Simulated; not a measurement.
Hematite (α-Fe2O3), band gap

Reference value: 2.6 eV (measured, temperature not stated, no zero-point or thermal correction, photoemission and inverse photoemission; as tabulated in Parkinson (2016), arXiv:1602.06774).

| level (code) | value (eV) | cell (Å³/atom) |
|---|---|---|
| LDA | 0.34 (indirect) | 10.06 |
| PBE | ? | 10.06 |
| PBE-D4 | 0.52 | 9.80 |
| PBE+U | 2.39 | 10.62 |
| r²SCAN | 1.54 | 10.06 |
| B3LYP (VWN-RPA form) | ? | 10.06 |
| HSE06 | 3.48 (indirect) | 10.06 |

Question: Complete the blanks.

Answer: 
- PBE, value (eV): 0.58
- B3LYP (VWN-RPA form), value (eV): 3.39

Differences against the reference: LDA -2.26 eV, PBE -2.02 eV, PBE-D4 -2.08 eV, PBE+U -0.21 eV, r²SCAN -1.06 eV, B3LYP (VWN-RPA form) +0.79 eV, HSE06 +0.88 eV.

Of the ranked levels PBE+U (-0.21 eV) comes nearest. Farthest off among them: LDA (-2.26 eV). Of the ranked levels only PBE+U lands within 0.5 eV.

Density-functional gaps are differences of (generalised) Kohn–Sham levels of a static lattice; semilocal ones lie below quasiparticle gaps as a rule. Measured gaps hold zero-point and thermal shifts unless a correction is named. Spin-polarised runs: LDA (opposed moments), PBE (opposed moments), PBE-D4 (opposed moments), PBE+U (opposed moments), r²SCAN (opposed moments), B3LYP (VWN-RPA form) (opposed moments), HSE06 (opposed moments). PBE-D4, PBE+U: a magnet's gap depends somewhat on the PAW data. PBE-D4, PBE+U: the gap is read on the k mesh or supercell of the run alone and can be too large. PBE+U: results with U depend on the projectors and the PAW data. PBE+U takes U_eff Fe 5.3 eV. Values are at the measured cell (atoms relaxed with PBEsol); PBE-D4 at the level's own relaxed cell (an interatomic distance there lies near a switch of the dispersion term, which can move the cell); PBE+U at the level's own equilibrium cell. Cutoffs and k meshes differ between the levels. The program's density-functional and Hartree–Fock values are scalar-relativistic unless marked +SOC, with PAW data made under PBE.

Differences are worked out from the printed values.
